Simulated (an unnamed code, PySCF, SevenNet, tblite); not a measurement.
# How well does each level of theory give the cohesive energy of zinc-blende GaP?

Reference value: 3.61 eV/atom (measured, static lattice: zero-point vibration energy added, our sources range from 3.61 to 3.69; as tabulated in Mejia-Rodriguez and Trickey (2018), arXiv:1807.09216).

```tsv
level (code)	value (eV/atom)	cell (Å³/atom)
GFN2-xTB (tblite)	4.45	22.99
SevenNet-0	3.38	20.88
LDA (unnamed code)	…	19.59
PBE (PySCF)	3.39 ± 0.06	21.02
PBEsol (unnamed code)	3.89	20.11
PBE-D3(BJ) (unnamed code)	3.80	20.19
r²SCAN (unnamed code)	…	20.25
r²SCAN-D4 (unnamed code)	3.79	20.01
LC-ωPBE (unnamed code)	…	19.47
Hartree–Fock (PySCF)	…	21.30
MP2 (PySCF)	3.95 ± 0.2	20.71
CCSD(T) (PySCF)	3.73 ± 0.2	21.02
```

**Question.** Some entries are withheld; supply them.

**Answer.** 
- LDA (unnamed code), value (eV/atom): 4.34
- r²SCAN (unnamed code), value (eV/atom): 3.64
- LC-ωPBE (unnamed code), value (eV/atom): 3.55
- Hartree–Fock (PySCF), value (eV/atom): 2.10 ± 0.1

Errors against the reference: GFN2-xTB +0.84 eV/atom, SevenNet-0 -0.23 eV/atom, LDA +0.73 eV/atom, PBE -0.22 eV/atom, PBEsol +0.28 eV/atom, PBE-D3(BJ) +0.19 eV/atom, r²SCAN +0.03 eV/atom, r²SCAN-D4 +0.18 eV/atom, LC-ωPBE -0.06 eV/atom, Hartree–Fock -1.51 eV/atom, MP2 +0.34 eV/atom, CCSD(T) +0.12 eV/atom.

Leaving aside GFN2-xTB (doubt noted below), SevenNet-0 (doubt noted below): Once the reference is moved by up to 0.08 eV/atom (a margin picked here for doubts on the reference and the settings) and values within 0.03 eV/atom count as equal, the nearest can be r²SCAN (+0.03 eV/atom), LC-ωPBE (-0.06 eV/atom) or CCSD(T) (+0.12 eV/atom). Among them Hartree–Fock (-1.51 eV/atom) misses by most. Within 0.5 eV/atom: PBE, PBEsol, PBE-D3(BJ), r²SCAN, r²SCAN-D4, LC-ωPBE, MP2, CCSD(T).

Free atoms are spin-polarised, in the lowest state found; at levels without +SOC their spin–orbit coupling is left out.  A ± on a computed value is a rough bar: the spread of its extrapolation, a floor set from checks against published values, or a statistical error. GFN2-xTB: the free atoms are run in the same model without spin. GFN2-xTB: the method was fitted mainly to molecules. GFN2-xTB: the run uses a supercell at the zone centre in place of a k mesh. SevenNet-0: free atoms can lie outside what these potentials were trained on. Each level is taken at its own relaxed cell. Cutoffs and k meshes differ between the levels. The unnamed code's density-functional and Hartree–Fock values are scalar-relativistic unless marked +SOC, with PAW data made under PBE.

Machine-learned potentials (SevenNet-0) are trained on DFT data: a solid inside that data is no test of them.

Differences are worked out from the printed values.
